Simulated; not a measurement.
# MgH3− (singlet): B2PLYP, RKS PBE0, RPA-PBE over a scan of the scale of all distances, 6-31++G**

Aim: run MgH3− (singlet) with these functionals over a scan of the scale of all distances, and hold them against the top wave-function level at the same points.

Computed with an electronic-structure code, Gaussian basis. Level: 6-31++G**, all electrons in the functionals, frozen cores in the correlation of double hybrids and RPA.

To be run: B2PLYP, RKS PBE0, RPA-PBE, at 0.898; 1.000; 1.122; 1.322; 1.493; 1.782; 2.016; 2.419 (not every functional at every point).

18 further runs of the same task are left out: 8 for a known fault of the program, 9 that didn't finish, 1 set aside as unsound or not needed. Runs told in other sessions of the task aren't counted.

## Step 1: The geometry

The geometry derives from a PBE0/def2-TZVPD stationary point (not a proven minimum). All distances are scaled together.

4 atoms, charge -1, spin multiplicity 1.

Atoms are counted from 1 here; the program's logs count them from 0.

Bond lengths: Mg1–H2 1.809 Å, Mg1–H3 1.809 Å, Mg1–H4 1.809 Å. Angles: H2–Mg1–H3 120.0°, H2–Mg1–H4 120.0°, H3–Mg1–H4 120.0°.

Coordinates:

```xyz
4
H3Mg
Mg    0.00000    0.00000    0.00000
H     1.80930    0.01427    0.00630
H    -0.91700    1.55977   -0.00480
H    -0.89229   -1.57404   -0.00150
```

No dispersion term is added.

The geometry shown and the zero of energy belong to the point 1.000. The yardstick, FCI, and other wave-function levels (R restricted, U unrestricted, valence and pair active spaces) come from earlier runs.

## Step 2: B2PLYP, 0.898

Contents of in.yaml:

```yaml
crystal:
  periodic: [false, false, false]
  atoms:
    - {symbol: Mg, position_ang: [0.000000, 0.000000, 0.000000]}
    - {symbol: H, position_ang: [1.624747, 0.012815, 0.005657]}
    - {symbol: H, position_ang: [-0.823467, 1.400672, -0.004310]}
    - {symbol: H, position_ang: [-0.801280, -1.413488, -0.001347]}
basis:
  gaussian: {orbitals: "6-31++G**"}
total_charge: -1
hamiltonian: {xc: {name: B2PLYP}}
correlation: {electrons: outside_noble_gas}
```

Command:

```sh
dft run in.yaml --threads 1 --pin off --events-out ev --progress --plain --max-ram 2393MiB
```

What it wrote:

```text
Functional definition: B2PLYP
  name "B2PLYP"
  cite "Grimme, J. Chem. Phys. 124, 034108 (2006) doi:10.1063/1.2148954"
  cite "Becke, Phys. Rev. A 38, 3098 (1988) doi:10.1103/PhysRevA.38.3098"
  cite "Lee, Yang & Parr, Phys. Rev. B 37, 785 (1988) doi:10.1103/PhysRevB.37.785"
  parameter a = 0.53
  parameter c = 0.27
  exchange = (1 - a)*b88_x + a*exact_x
  correlation = (1 - c)*lyp_c + c*(mp2_os + mp2_ss)
341 factors; integrals over basis functions are off by at most 6.8e-4 eV
mean field evaluation 1: about -5487.5284 eV, gradient 7.4e0 eV
mean field evaluation 2: about -5487.5597 eV, gradient 7.4e0 eV
mean field evaluation 4: about -5487.8071 eV, gradient 1.9e-1 eV
mean field evaluation 8: about -5487.8073 eV, gradient 2.8e-4 eV
mean field -5487.80726116 eV, -201.6731970782 hartree, gradient 2.9e-6 eV, S^2 0.000000; 0 other end points of the search recorded, 0 dependent functions left out
5 core orbitals not correlated: weight in the atoms' cores, before any rotation towards them, 1.000 or more for the frozen orbitals, at most 0.000 for the correlated occupied ones
reference -5487.80738851 eV, -201.6732017583 hartree; 3, 3 occupied and 33, 33 virtual orbitals, 341 factors
second order -2.26447207 eV of doubles, -0.00000000 eV of singles
Total energy: -5488.41879597 eV, -201.6956705680 hartree
```

Run time: 0.99 s. Hardware: 1 thread of Arm Neoverse V1, shared host.

## Step 3: B2PLYP, 1.000

Contents of in.yaml:

```yaml
crystal:
  periodic: [false, false, false]
  atoms:
    - {symbol: Mg, position_ang: [0.000000, 0.000000, 0.000000]}
    - {symbol: H, position_ang: [1.809295, 0.014271, 0.006300]}
    - {symbol: H, position_ang: [-0.917001, 1.559769, -0.004800]}
    - {symbol: H, position_ang: [-0.892294, -1.574040, -0.001500]}
basis:
  gaussian: {orbitals: "6-31++G**"}
total_charge: -1
hamiltonian: {xc: {name: B2PLYP}}
correlation: {electrons: outside_noble_gas}
```

Launched as before.

What it wrote (excerpt; [...] marks lines left out):

```text
Functional definition: B2PLYP
  name "B2PLYP"
  cite "Grimme, J. Chem. Phys. 124, 034108 (2006) doi:10.1063/1.2148954"
  cite "Becke, Phys. Rev. A 38, 3098 (1988) doi:10.1103/PhysRevA.38.3098"
  cite "Lee, Yang & Parr, Phys. Rev. B 37, 785 (1988) doi:10.1103/PhysRevB.37.785"
[...]
341 factors; integrals over basis functions are off by at most 8.3e-4 eV
[...]
mean field -5488.27677847 eV, -201.6904515213 hartree, gradient 3.3e-6 eV, S^2 0.000000; 0 other end points of the search recorded, 0 dependent functions left out
5 core orbitals not correlated: weight in the atoms' cores, before any rotation towards them, 1.000 or more for the frozen orbitals, at most 0.000 for the correlated occupied ones
reference -5488.27691060 eV, -201.6904563767 hartree; 3, 3 occupied and 33, 33 virtual orbitals, 341 factors
second order -2.19519926 eV of doubles, -0.00000000 eV of singles
Total energy: -5488.86961440 eV, -201.7122378397 hartree
```

Wall time 0.96 s (1 thread of Arm Neoverse V1, shared host).

## Step 4: B2PLYP, 1.122

Contents of in.yaml:

```yaml
crystal:
  periodic: [false, false, false]
  atoms:
    - {symbol: Mg, position_ang: [0.000000, 0.000000, 0.000000]}
    - {symbol: H, position_ang: [2.030029, 0.016012, 0.007069]}
    - {symbol: H, position_ang: [-1.028875, 1.750061, -0.005386]}
    - {symbol: H, position_ang: [-1.001154, -1.766073, -0.001683]}
basis:
  gaussian: {orbitals: "6-31++G**"}
total_charge: -1
hamiltonian: {xc: {name: B2PLYP}}
correlation: {electrons: outside_noble_gas}
```

Same command.

What it wrote (excerpt; [...] marks lines left out):

```text
Functional definition: B2PLYP
  name "B2PLYP"
  cite "Grimme, J. Chem. Phys. 124, 034108 (2006) doi:10.1063/1.2148954"
  cite "Becke, Phys. Rev. A 38, 3098 (1988) doi:10.1103/PhysRevA.38.3098"
  cite "Lee, Yang & Parr, Phys. Rev. B 37, 785 (1988) doi:10.1103/PhysRevB.37.785"
[...]
341 factors; integrals over basis functions are off by at most 8.8e-4 eV
[...]
mean field -5487.89936917 eV, -201.6765819854 hartree, gradient 3.3e-6 eV, S^2 0.000000; 0 other end points of the search recorded, 0 dependent functions left out
5 core orbitals not correlated: weight in the atoms' cores, before any rotation towards them, 1.000 or more for the frozen orbitals, at most 0.000 for the correlated occupied ones
reference -5487.89950701 eV, -201.6765870509 hartree; 3, 3 occupied and 33, 33 virtual orbitals, 341 factors
second order -2.17279578 eV of doubles, -0.00000000 eV of singles
Total energy: -5488.48616187 eV, -201.6981462193 hartree
```

Run time: 0.96 s. Hardware: 1 thread of Arm Neoverse V1, shared host.

From 1.000: +8.8 kcal/mol.

## Step 5: B2PLYP, 1.322

Contents of in.yaml:

```yaml
crystal:
  periodic: [false, false, false]
  atoms:
    - {symbol: Mg, position_ang: [0.000000, 0.000000, 0.000000]}
    - {symbol: H, position_ang: [2.391888, 0.018866, 0.008329]}
    - {symbol: H, position_ang: [-1.212275, 2.062014, -0.006346]}
    - {symbol: H, position_ang: [-1.179613, -2.080881, -0.001983]}
basis:
  gaussian: {orbitals: "6-31++G**"}
total_charge: -1
hamiltonian: {xc: {name: B2PLYP}}
correlation: {electrons: outside_noble_gas}
```

Same command.

What it wrote (excerpt; [...] marks lines left out):

```text
Functional definition: B2PLYP
  name "B2PLYP"
  cite "Grimme, J. Chem. Phys. 124, 034108 (2006) doi:10.1063/1.2148954"
  cite "Becke, Phys. Rev. A 38, 3098 (1988) doi:10.1103/PhysRevA.38.3098"
  cite "Lee, Yang & Parr, Phys. Rev. B 37, 785 (1988) doi:10.1103/PhysRevB.37.785"
[...]
341 factors; integrals over basis functions are off by at most 5.9e-4 eV
[...]
mean field -5486.35012930 eV, -201.6196484702 hartree, gradient 6.3e-6 eV, S^2 0.000000; 0 other end points of the search recorded, 0 dependent functions left out
5 core orbitals not correlated: weight in the atoms' cores, before any rotation towards them, 1.000 or more for the frozen orbitals, at most 0.000 for the correlated occupied ones
reference -5486.35027835 eV, -201.6196539474 hartree; 3, 3 occupied and 33, 33 virtual orbitals, 341 factors
second order -2.27962770 eV of doubles, -0.00000000 eV of singles
Total energy: -5486.96577782 eV, -201.6422731360 hartree
```

It took 0.9 s on 1 thread of Arm Neoverse V1, shared host.

From 1.000: +43.9 kcal/mol.

## Step 6: B2PLYP, 1.493

Contents of in.yaml:

```yaml
crystal:
  periodic: [false, false, false]
  atoms:
    - {symbol: Mg, position_ang: [0.000000, 0.000000, 0.000000]}
    - {symbol: H, position_ang: [2.701278, 0.021306, 0.009406]}
    - {symbol: H, position_ang: [-1.369082, 2.328735, -0.007166]}
    - {symbol: H, position_ang: [-1.332196, -2.350041, -0.002240]}
basis:
  gaussian: {orbitals: "6-31++G**"}
total_charge: -1
magnetization: {spin_polarized: true, initial_magnetization: 0}
hamiltonian: {xc: {name: B2PLYP}}
correlation: {electrons: outside_noble_gas}
```

Same command.

What it wrote (excerpt; [...] marks lines left out):

```text
Functional definition: B2PLYP
  name "B2PLYP"
  cite "Grimme, J. Chem. Phys. 124, 034108 (2006) doi:10.1063/1.2148954"
  cite "Becke, Phys. Rev. A 38, 3098 (1988) doi:10.1103/PhysRevA.38.3098"
  cite "Lee, Yang & Parr, Phys. Rev. B 37, 785 (1988) doi:10.1103/PhysRevB.37.785"
[...]
341 factors; integrals over basis functions are off by at most 5.8e-4 eV
[...]
mean field -5484.80278781 eV, -201.5627847192 hartree, gradient 6.9e-6 eV, S^2 0.000000; 6 other end points of the search recorded, 0 dependent functions left out
5 core orbitals not correlated: weight in the atoms' cores, before any rotation towards them, 1.000 or more for the frozen orbitals, at most 0.000 for the correlated occupied ones
reference -5484.80294797 eV, -201.5627906050 hartree; 3, 3 occupied and 33, 33 virtual orbitals, 341 factors
second order -2.52009993 eV of doubles, -0.00000000 eV of singles
Total energy: -5485.48337495 eV, -201.5877958353 hartree
```

It took 3.3 s on 1 thread of Arm Neoverse V1, shared host.

From the report: ⟨S²⟩ of the determinant 0.000 (pure singlet: 0.00).

From 1.000: +78.1 kcal/mol.

## Step 7: B2PLYP, 1.782

Contents of in.yaml:

```yaml
crystal:
  periodic: [false, false, false]
  atoms:
    - {symbol: Mg, position_ang: [0.000000, 0.000000, 0.000000]}
    - {symbol: H, position_ang: [3.224164, 0.025431, 0.011227]}
    - {symbol: H, position_ang: [-1.634096, 2.779508, -0.008554]}
    - {symbol: H, position_ang: [-1.590069, -2.804939, -0.002673]}
basis:
  gaussian: {orbitals: "6-31++G**"}
total_charge: -1
magnetization: {spin_polarized: true, initial_magnetization: 0}
hamiltonian: {xc: {name: B2PLYP}}
correlation: {electrons: outside_noble_gas}
```

Launched as before.

What it wrote (excerpt; [...] marks lines left out):

```text
Functional definition: B2PLYP
  name "B2PLYP"
  cite "Grimme, J. Chem. Phys. 124, 034108 (2006) doi:10.1063/1.2148954"
  cite "Becke, Phys. Rev. A 38, 3098 (1988) doi:10.1103/PhysRevA.38.3098"
  cite "Lee, Yang & Parr, Phys. Rev. B 37, 785 (1988) doi:10.1103/PhysRevB.37.785"
[...]
341 factors; integrals over basis functions are off by at most 6.8e-4 eV
[...]
mean field -5483.01252639 eV, -201.4969938254 hartree, gradient 2.2e-6 eV, S^2 0.960976; 8 other end points of the search recorded, 0 dependent functions left out
5 core orbitals not correlated: weight in the atoms' cores, before any rotation towards them, 1.000 or more for the frozen orbitals, at most 0.000 for the correlated occupied ones
reference -5483.01270796 eV, -201.4970004979 hartree; 3, 3 occupied and 33, 33 virtual orbitals, 341 factors
second order -1.75829194 eV of doubles, -0.00000000 eV of singles
Total energy: -5483.48744678 eV, -201.5144468279 hartree
```

Wall time 6.5 s (1 thread of Arm Neoverse V1, shared host).

From the report: ⟨S²⟩ of the determinant 0.961 (pure singlet: 0.00). The determinant of B2PLYP (⟨S²⟩ 0.96) is far from a pure spin state, so its energy mixes those of several spin states; that is harmless only where they are near-degenerate.

From 1.000: +124.1 kcal/mol.

## Step 8: B2PLYP, 2.016

Contents of in.yaml:

```yaml
crystal:
  periodic: [false, false, false]
  atoms:
    - {symbol: Mg, position_ang: [0.000000, 0.000000, 0.000000]}
    - {symbol: H, position_ang: [3.647539, 0.028770, 0.012701]}
    - {symbol: H, position_ang: [-1.848674, 3.144494, -0.009677]}
    - {symbol: H, position_ang: [-1.798865, -3.173264, -0.003024]}
basis:
  gaussian: {orbitals: "6-31++G**"}
total_charge: -1
magnetization: {spin_polarized: true, initial_magnetization: 0}
hamiltonian: {xc: {name: B2PLYP}}
correlation: {electrons: outside_noble_gas}
```

Launched as before.

What it wrote (excerpt; [...] marks lines left out):

```text
Functional definition: B2PLYP
  name "B2PLYP"
  cite "Grimme, J. Chem. Phys. 124, 034108 (2006) doi:10.1063/1.2148954"
  cite "Becke, Phys. Rev. A 38, 3098 (1988) doi:10.1103/PhysRevA.38.3098"
  cite "Lee, Yang & Parr, Phys. Rev. B 37, 785 (1988) doi:10.1103/PhysRevB.37.785"
[...]
341 factors; integrals over basis functions are off by at most 4.2e-4 eV
[...]
mean field -5482.41285045 eV, -201.4749561413 hartree, gradient 2.8e-6 eV, S^2 1.175502; 11 other end points of the search recorded, 0 dependent functions left out
5 core orbitals not correlated: weight in the atoms' cores, before any rotation towards them, 1.000 or more for the frozen orbitals, at most 0.000 for the correlated occupied ones
reference -5482.41303391 eV, -201.4749628830 hartree; 3, 3 occupied and 33, 33 virtual orbitals, 341 factors
second order -1.60278849 eV of doubles, -0.00000000 eV of singles
Total energy: -5482.84578680 eV, -201.4908662584 hartree
```

Wall time 8 s (1 thread of Arm Neoverse V1, shared host).

From the report: ⟨S²⟩ of the determinant 1.176 (pure singlet: 0.00). The determinant of B2PLYP (⟨S²⟩ 1.18) is far from a pure spin state, so its energy mixes those of several spin states; that is harmless only where they are near-degenerate.

From 1.000: +138.9 kcal/mol.

## Step 9: B2PLYP, 2.419

Contents of in.yaml:

```yaml
crystal:
  periodic: [false, false, false]
  atoms:
    - {symbol: Mg, position_ang: [0.000000, 0.000000, 0.000000]}
    - {symbol: H, position_ang: [4.376685, 0.034521, 0.015240]}
    - {symbol: H, position_ang: [-2.218225, 3.773081, -0.011611]}
    - {symbol: H, position_ang: [-2.158460, -3.807602, -0.003629]}
basis:
  gaussian: {orbitals: "6-31++G**"}
total_charge: -1
magnetization: {spin_polarized: true, initial_magnetization: 0}
hamiltonian: {xc: {name: B2PLYP}}
correlation: {electrons: outside_noble_gas}
```

The command is unchanged.

What it wrote (excerpt; [...] marks lines left out):

```text
Functional definition: B2PLYP
  name "B2PLYP"
  cite "Grimme, J. Chem. Phys. 124, 034108 (2006) doi:10.1063/1.2148954"
  cite "Becke, Phys. Rev. A 38, 3098 (1988) doi:10.1103/PhysRevA.38.3098"
  cite "Lee, Yang & Parr, Phys. Rev. B 37, 785 (1988) doi:10.1103/PhysRevB.37.785"
[...]
341 factors; integrals over basis functions are off by at most 4.7e-4 eV
[...]
mean field -5482.06527900 eV, -201.4621831258 hartree, gradient 2.7e-6 eV, S^2 1.184141; 9 other end points of the search recorded, 0 dependent functions left out
5 core orbitals not correlated: weight in the atoms' cores, before any rotation towards them, 1.000 or more for the frozen orbitals, at most 0.000 for the correlated occupied ones
reference -5482.06548261 eV, -201.4621906086 hartree; 3, 3 occupied and 33, 33 virtual orbitals, 341 factors
second order -1.58532478 eV of doubles, -0.00000000 eV of singles
Total energy: -5482.49352030 eV, -201.4779207036 hartree
```

Run time: 6.5 s. Hardware: 1 thread of Arm Neoverse V1, shared host.

From the report: ⟨S²⟩ of the determinant 1.184 (pure singlet: 0.00). The determinant of B2PLYP (⟨S²⟩ 1.18) is far from a pure spin state, so its energy mixes those of several spin states; that is harmless only where they are near-degenerate.

From 1.000: +147.0 kcal/mol.

## Step 10: RKS PBE0, 1.493

Contents of in.yaml:

```yaml
crystal:
  periodic: [false, false, false]
  atoms:
    - {symbol: Mg, position_ang: [0.000000, 0.000000, 0.000000]}
    - {symbol: H, position_ang: [2.701278, 0.021306, 0.009406]}
    - {symbol: H, position_ang: [-1.369082, 2.328735, -0.007166]}
    - {symbol: H, position_ang: [-1.332196, -2.350041, -0.002240]}
basis:
  gaussian: {orbitals: "6-31++G**"}
total_charge: -1
hamiltonian: {xc: {name: PBE0}}
```

The command is unchanged.

What it wrote:

```text
Functional definition: PBE0
  name "PBE0"
  cite "Adamo & Barone, J. Chem. Phys. 110, 6158 (1999) doi:10.1063/1.478522"
  cite "Perdew, Burke & Ernzerhof, Phys. Rev. Lett. 77, 3865 (1996) doi:10.1103/PhysRevLett.77.3865"
  parent pbe
  parameter a = 0.25
  parameter kappa = 0.804
  parameter beta = 0.06672455060314922
  exchange = (1 - a)*pbe_x(kappa = kappa, mu = beta*pi^2/3) + a*exact_x
  correlation = pbe_c(beta = beta)
420 factors; their error is unknown
mean field evaluation 1: about -5484.2848 eV, gradient 1.5e1 eV
mean field evaluation 2: about -5484.3294 eV, gradient 1.5e1 eV
mean field evaluation 4: about -5485.9561 eV, gradient 7.5e-2 eV
mean field evaluation 8: about -5486.0090 eV, gradient 1.5e-4 eV
mean field -5486.00901826 eV, -201.6071128707 hartree, gradient 3.8e-6 eV, S^2 0.000000; 0 other end points of the search recorded, 0 dependent functions left out
reference -5486.00905115 eV, -201.6071140793 hartree; 8, 8 occupied and 33, 33 virtual orbitals, 420 factors
Total energy: -5486.00905115 eV, -201.6071140793 hartree
```

Wall time 0.54 s (1 thread of Arm Neoverse V1, shared host).

## Step 11: RKS PBE0, 1.782

Contents of in.yaml:

```yaml
crystal:
  periodic: [false, false, false]
  atoms:
    - {symbol: Mg, position_ang: [0.000000, 0.000000, 0.000000]}
    - {symbol: H, position_ang: [3.224164, 0.025431, 0.011227]}
    - {symbol: H, position_ang: [-1.634096, 2.779508, -0.008554]}
    - {symbol: H, position_ang: [-1.590069, -2.804939, -0.002673]}
basis:
  gaussian: {orbitals: "6-31++G**"}
total_charge: -1
hamiltonian: {xc: {name: PBE0}}
```

Same command.

What it wrote:

```text
Functional definition: PBE0
  name "PBE0"
  cite "Adamo & Barone, J. Chem. Phys. 110, 6158 (1999) doi:10.1063/1.478522"
  cite "Perdew, Burke & Ernzerhof, Phys. Rev. Lett. 77, 3865 (1996) doi:10.1103/PhysRevLett.77.3865"
  parent pbe
  parameter a = 0.25
  parameter kappa = 0.804
  parameter beta = 0.06672455060314922
  exchange = (1 - a)*pbe_x(kappa = kappa, mu = beta*pi^2/3) + a*exact_x
  correlation = pbe_c(beta = beta)
420 factors; their error is unknown
mean field evaluation 1: about -5480.4330 eV, gradient 1.8e1 eV
mean field evaluation 2: about -5475.4218 eV, gradient 3.1e1 eV
mean field evaluation 4: about -5483.8506 eV, gradient 8.5e-1 eV
mean field evaluation 8: about -5483.9100 eV, gradient 7.2e-2 eV
mean field -5483.91002860 eV, -201.5299764232 hartree, gradient 7.8e-5 eV, S^2 0.000000; 0 other end points of the search recorded, 0 dependent functions left out
reference -5483.91006759 eV, -201.5299778563 hartree; 8, 8 occupied and 33, 33 virtual orbitals, 420 factors
Total energy: -5483.91006759 eV, -201.5299778563 hartree
```

It took 0.54 s on 1 thread of Arm Neoverse V1, shared host.

## Step 12: RKS PBE0, 2.016

Contents of in.yaml:

```yaml
crystal:
  periodic: [false, false, false]
  atoms:
    - {symbol: Mg, position_ang: [0.000000, 0.000000, 0.000000]}
    - {symbol: H, position_ang: [3.647539, 0.028770, 0.012701]}
    - {symbol: H, position_ang: [-1.848674, 3.144494, -0.009677]}
    - {symbol: H, position_ang: [-1.798865, -3.173264, -0.003024]}
basis:
  gaussian: {orbitals: "6-31++G**"}
total_charge: -1
hamiltonian: {xc: {name: PBE0}}
```

The command is unchanged.

What it wrote:

```text
Functional definition: PBE0
  name "PBE0"
  cite "Adamo & Barone, J. Chem. Phys. 110, 6158 (1999) doi:10.1063/1.478522"
  cite "Perdew, Burke & Ernzerhof, Phys. Rev. Lett. 77, 3865 (1996) doi:10.1103/PhysRevLett.77.3865"
  parent pbe
  parameter a = 0.25
  parameter kappa = 0.804
  parameter beta = 0.06672455060314922
  exchange = (1 - a)*pbe_x(kappa = kappa, mu = beta*pi^2/3) + a*exact_x
  correlation = pbe_c(beta = beta)
420 factors; their error is unknown
mean field evaluation 1: about -5477.2112 eV, gradient 2.0e1 eV
mean field evaluation 2: about -5454.3325 eV, gradient 5.4e1 eV
mean field evaluation 4: about -5482.4144 eV, gradient 5.1e0 eV
mean field evaluation 8: about -5482.6789 eV, gradient 2.6e-1 eV
mean field evaluation 16: about -5482.7340 eV, gradient 9.3e-6 eV
mean field -5482.73404642 eV, -201.4867598754 hartree, gradient 9.3e-6 eV, S^2 0.000000; 0 other end points of the search recorded, 0 dependent functions left out
reference -5482.73408791 eV, -201.4867614002 hartree; 8, 8 occupied and 33, 33 virtual orbitals, 420 factors
Total energy: -5482.73408791 eV, -201.4867614002 hartree
```

Wall time 0.57 s (1 thread of Arm Neoverse V1, shared host).

## Step 13: RKS PBE0, 2.419

Contents of in.yaml:

```yaml
crystal:
  periodic: [false, false, false]
  atoms:
    - {symbol: Mg, position_ang: [0.000000, 0.000000, 0.000000]}
    - {symbol: H, position_ang: [4.376685, 0.034521, 0.015240]}
    - {symbol: H, position_ang: [-2.218225, 3.773081, -0.011611]}
    - {symbol: H, position_ang: [-2.158460, -3.807602, -0.003629]}
basis:
  gaussian: {orbitals: "6-31++G**"}
total_charge: -1
hamiltonian: {xc: {name: PBE0}}
```

The command is unchanged.

What it wrote:

```text
Functional definition: PBE0
  name "PBE0"
  cite "Adamo & Barone, J. Chem. Phys. 110, 6158 (1999) doi:10.1063/1.478522"
  cite "Perdew, Burke & Ernzerhof, Phys. Rev. Lett. 77, 3865 (1996) doi:10.1103/PhysRevLett.77.3865"
  parent pbe
  parameter a = 0.25
  parameter kappa = 0.804
  parameter beta = 0.06672455060314922
  exchange = (1 - a)*pbe_x(kappa = kappa, mu = beta*pi^2/3) + a*exact_x
  correlation = pbe_c(beta = beta)
420 factors; their error is unknown
mean field evaluation 1: about -5472.4379 eV, gradient 2.1e1 eV
mean field evaluation 2: about -5416.2820 eV, gradient 5.3e1 eV
mean field evaluation 4: about -5478.9342 eV, gradient 1.5e1 eV
mean field evaluation 8: about -5478.9341 eV, gradient 1.5e1 eV
mean field -5481.68061952 eV, -201.4480471509 hartree, gradient 5.0e-5 eV, S^2 0.000000; 0 other end points of the search recorded, 0 dependent functions left out
reference -5481.68066297 eV, -201.4480487474 hartree; 8, 8 occupied and 33, 33 virtual orbitals, 420 factors
Total energy: -5481.68066297 eV, -201.4480487474 hartree
```

Run time: 0.6 s. Hardware: 1 thread of Arm Neoverse V1, shared host.

(Part 1 of 2 ends here.)
